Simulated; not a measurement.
According to the unnamed program at the PBEsol level (PAW), Si₂N₂O in the orthorhombic phase (Cmc2_1; Si on 8b, N on 8b, O on 4a) relaxes to a = 8.921 Å, b = 5.517 Å, c = 4.865 Å. Si has 4 nearest neighbours from 1.63 Å (tetrahedral); N has 3 nearest neighbours from 1.73 Å (trigonal planar); O has 2 nearest neighbours from 1.63 Å (bent). Against the elements it lies at -1.71 eV/atom, with no fitted shifts.

It is gapped at this level: 4.94 eV (direct). The valence maximum lies at Γ and the conduction minimum at Γ. HSE06 on the same cell gives 6.54 eV. The electron mass is 0.43, 0.46, 0.49 mₑ (principal values). The hole mass is 1.7, 2.6, 3.4 mₑ (principal values).

The elastic constants imply a Debye temperature near 829 K. Born charges are Si +3.34, N -2.34, O -1.99 e.

Measured, for comparison: gap (eV) 5.40 [optical gap; temperature not stated; as given in arXiv:2009.06932] against 4.94; HSE06 6.54; ΔH_f (eV/atom) -1.96 [room temperature; 298 K; as given in McBride, Gordon, Reno, NASA TM-4513 (1993)] against -1.71. The calculation is for a static lattice.

The workflow started from a Materials Project entry (that database holds measured and hypothetical structures alike); the Crystallography Open Database files this formula in space group No. 36, but the cells were not matched. Its standing as an ambient phase is unchecked. The cell was relaxed with PBEsol under the symmetry of its start; whether a distortion lowers the energy is not shown. The references are the lowest solids computed at this level, not always the standard phases (solids in place of the gases).

Potentials: the earlier of the program's two PAW sets. The files were generated under PBE; for other functionals the program regenerates the frozen cores, and for LDA and PBEsol the local potential too.
